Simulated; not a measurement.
According to r²SCAN+D4 (plane waves, PAW), Ca in the fcc (Cu type) structure (Fm-3m) relaxes to a = 5.546 Å. Ca has 12 nearest neighbours from 3.92 Å (cuboctahedral).

Electronic character: metallic (no gap).

Measured, for comparison: a (Å) 5.553 [static lattice; 0 K; as given in Gábor I. Csonka, John P. Perdew, Adrienn Ruzsinszky et al., Physical Review B (2009), arXiv:0903.4037] against 5.546. The calculation is for a static lattice.

The r²SCAN+D4 relaxation kept the symmetry of its start. The pairwise dispersion correction was not fitted to metals.

Potentials: the later of the program's two PAW sets.
